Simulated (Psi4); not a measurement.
# HF/3-21G run of PH3 (phosphine)

What is the energy change on altering one bond length of PH3 (phosphine) at HF/3-21G? 

The calculation is run with Psi4 1.11.

**Measured values to compare with.**

From NIST CCCBDB, for the gas: dipole moment 0.58 D.

How close the calculation comes is told below.

**1. The structure to begin with**

PH3: 4 atoms, total charge 0, spin state singlet. SMILES: `P`. The coordinates come from a PBE0-D4/def2-TZVP relaxation.

Bond lengths: P1–H2 1.420 Å, P1–H3 1.420 Å, P1–H4 1.420 Å. Angles: H2–P1–H3 93.1°, H2–P1–H4 93.1°, H3–P1–H4 93.1°.

**2. Energy and forces at HF/3-21G**

job.dat reads:

```
memory 1.6 GB

molecule {
  P      0.346000    -0.326500    -0.332800
  H      0.630900    -0.034000     1.027000
  H     -1.005500    -0.663000    -0.057200
  H      0.028700     1.023500    -0.636900
  symmetry c1
}

set {
  basis         3-21G
  puream        true
  e_convergence 1e-09
  d_convergence 1e-08
  scf_type      pk
}

e_tot, wfn = gradient('scf', return_wfn=True)
oeprop(wfn, 'WIBERG_LOWDIN_INDICES', 'QUADRUPOLE', 'MULLIKEN_CHARGES')
print_variables()
```

The run is started by

```
$ psi4 -i job.dat -o job.out -n 1
```

job.out (excerpt; [...] marks lines left out):

```text
[...]
  Running in c1 symmetry.
[...]
  Nuclear repulsion =   17.542621841641523
[...]
  Multiplicity = 1
[...]
  Nalpha       = 9
  Nbeta        = 9
[...]
    Number of basis functions: 19
[...]
   @RHF iter   1:  -340.67819324200406   -3.43774e-01   8.24374e-03 DIIS/ADIIS
[...]
   @RHF iter   9:  -340.70375976880115   -2.84217e-13   1.21373e-09 DIIS
[...]
    Orbital Energies [Eh]
    ---------------------
    Doubly Occupied:
       1A    -79.386592     2A     -7.461461     3A     -5.345391
       4A     -5.345390     5A     -5.342960     6A     -0.879322
       7A     -0.522862     8A     -0.522821     9A     -0.388375
[...]
  @RHF Final Energy:  -340.70375976880115
   => Energetics <=
    Nuclear Repulsion Energy =             17.5426218416415232
    One-Electron Energy =                -506.1024140166666143
    Two-Electron Energy =                 147.8560324062239033
    Total Energy =                       -340.7037597688012056
[...]
  -Total Gradient:
     Atom            X                  Y                   Z
    ------   -----------------  -----------------  -----------------
       1        0.004391949163    -0.004132680587    -0.004250221764
       2       -0.004663819455     0.001990433391    -0.002495972959
       3        0.002341475092     0.004673544255     0.002142249156
       4       -0.002069604800    -0.002531297059     0.004603945567
[...]
 Multipole Moments:
 ------------------------------------------------------------------------------------
     Multipole            Electronic (a.u.)      Nuclear  (a.u.)        Total (a.u.)
 ------------------------------------------------------------------------------------
 L = 1.  Multiply by 2.5417464519 to convert [e a0] to [Debye]
 Dipole X            :          0.9450915           -1.2197313           -0.2746398
 Dipole Y            :         -0.8918436            1.1510724            0.2592288
 Dipole Z            :         -0.9092791            1.1733711            0.2640920
 Magnitude           :                                                    0.4608375
 L = 2.  Multiply by 1.3450342976 to convert [e a0^2] to [Debye ang]
 Quadrupole XX       :        -18.9736649            6.8748203          -12.0988446
 Quadrupole XY       :         -0.0818901            0.6725223            0.5906322
[...]
  Mulliken Charges: (a.u.)
   Center  Symbol    Alpha    Beta     Spin     Total
       1     P     7.45706  7.45706  0.00000  0.08588
       2     H     0.51431  0.51431  0.00000 -0.02863
       3     H     0.51431  0.51431  0.00000 -0.02863
       4     H     0.51431  0.51431  0.00000 -0.02862
   Total alpha =  9.00000, Total beta =  9.00000, Total charge = -0.00000
  Wiberg Bond Indices using Orthogonal Lowdin Orbitals:
[...]
```

Run time: 1.2 s. Hardware: 1 thread of Intel Xeon 6975P-C (Granite Rapids), shared host; peak memory 0.18 GiB.

**3. The distorted shape: a single-point energy at HF/3-21G**

h3p.json reads:

```json
{
  "schema_name": "qcschema_input",
  "schema_version": 1,
  "molecule": {
    "schema_name": "qcschema_molecule",
    "schema_version": 2,
    "symbols": ["P", "H", "H", "H"],
    "geometry": [0.95364651, -1.89254749, -0.34157178, 1.49202948, -1.33980259, 2.22807781, -1.60031835, -2.52844033, 0.17923674, 0.05423514, 1.93413469, -1.20356657],
    "molecular_charge": 0,
    "molecular_multiplicity": 1,
    "fix_symmetry": "c1"
  },
  "driver": "energy",
  "model": {
    "method": "scf",
    "basis": "3-21G"
  },
  "keywords": {
    "puream": true,
    "e_convergence": 1e-09,
    "d_convergence": 1e-08,
    "scf_type": "pk",
    "scf_properties": ["WIBERG_LOWDIN_INDICES", "MULLIKEN_CHARGES", "DIPOLE"]
  }
}
```

The run is started by

```
$ psi4 --qcschema h3p.json -n 1 --memory 1600MB
```

stdout (excerpt; [...] marks lines left out):

```text
[...]
  Running in c1 symmetry.
[...]
  Nuclear repulsion =   15.569137289466799
[...]
  Multiplicity = 1
[...]
  Nalpha       = 9
  Nbeta        = 9
[...]
    Number of basis functions: 19
[...]
   @RHF iter   1:  -340.59359949298187   -5.24370e-01   8.68304e-03 ADIIS/DIIS
[...]
   @RHF iter  10:  -340.62842731553872   -1.13687e-13   1.39572e-09 DIIS
[...]
    Orbital Energies [Eh]
    ---------------------
    Doubly Occupied:
       1A    -79.427720     2A     -7.493268     3A     -5.377231
       4A     -5.376091     5A     -5.374340     6A     -0.853285
       7A     -0.532321     8A     -0.437874     9A     -0.376143
[...]
  @RHF Final Energy:  -340.62842731553872
   => Energetics <=
    Nuclear Repulsion Energy =             15.5691372894667985
    One-Electron Energy =                -501.8985833607836753
    Two-Electron Energy =                 145.7010187557781080
    Total Energy =                       -340.6284273155387154
[...]
 Multipole Moments:
 ------------------------------------------------------------------------------------
     Multipole            Electronic (a.u.)      Nuclear  (a.u.)        Total (a.u.)
 ------------------------------------------------------------------------------------
 L = 1.  Multiply by 2.5417464519 to convert [e a0] to [Debye]
 Dipole X            :          1.1423107           -1.3595593           -0.2172486
 Dipole Y            :         -1.8434010            1.7459926           -0.0974084
 Dipole Z            :         -0.6549856            1.0393602            0.3843746
 Magnitude           :                                                    0.4521384
[...]
  Mulliken Charges: (a.u.)
   Center  Symbol    Alpha    Beta     Spin     Total
       1     P     7.44143  7.44143  0.00000  0.11715
       2     H     0.52521  0.52521  0.00000 -0.05042
       3     H     0.52521  0.52521  0.00000 -0.05042
       4     H     0.50815  0.50815  0.00000 -0.01631
   Total alpha =  9.00000, Total beta =  9.00000, Total charge =  0.00000
  Wiberg Bond Indices using Orthogonal Lowdin Orbitals:
[...]
```

The result, in JSON:

```text
{
 "driver": "energy",
 "model": {
  "method": "scf",
  "basis": "3-21G"
 },
 "success": true,
 "return_result": -340.6284273155387,
 "properties": {
  "calcinfo_nbasis": 19,
  "calcinfo_nmo": 19,
  "calcinfo_nalpha": 9,
  "calcinfo_nbeta": 9,
  "calcinfo_natom": 4,
  "nuclear_repulsion_energy": 15.569137289466799,
  "return_energy": -340.6284273155387,
  "scf_one_electron_energy": -501.8985833607837,
  "scf_two_electron_energy": 145.7010187557781,
  "scf_dipole_moment": [-0.21724860638854082, -0.09740836037558354, 0.3843745716135839],
  "scf_total_energy": -340.6284273155387,
  "scf_iterations": 10
 }
}
```

Run time: 1.2 s. Hardware: 1 thread of Intel Xeon 6975P-C (Granite Rapids), shared host; peak memory 0.18 GiB.

**4. Outcome**

At HF/3-21G:

| quantity | value |
| --- | --- |
| first shape: total energy | -340.70376 Eh |
| first shape: dipole moment | 1.17 D |
| first shape: HOMO energy | -10.57 eV |
| first shape: LUMO energy | 4.84 eV |
| first shape: HOMO–LUMO gap | 15.41 eV |
| first shape: largest force on an atom | 0.379 eV/Å |
| distorted shape: total energy | -340.62843 Eh |
| distorted shape: dipole moment | 1.15 D |
| distorted shape: HOMO energy | -10.24 eV |
| distorted shape: LUMO energy | 1.41 eV |
| distorted shape: HOMO–LUMO gap | 11.64 eV |
| energy change with the P1–H4 bond stretched from 1.420 to 2.130 Å | 2.050 eV |

**Reading.** With the P1–H4 bond stretched from 1.420 to 2.130 Å the energy rises by 2.05 eV (47 kcal/mol). The first shape isn't relaxed at this level, so the change isn't measured from a minimum. The largest force (first shape) is 0.38 eV/Å: the shape isn't a stationary point for this species at this level. Mulliken charges (first shape) run from -0.03 on H2 to +0.09 on P1; they depend strongly on the basis. Experiment gives 0.58 D for the dipole moment (NIST CCCBDB), so the computed value is 0.59 D (102 %) too high.
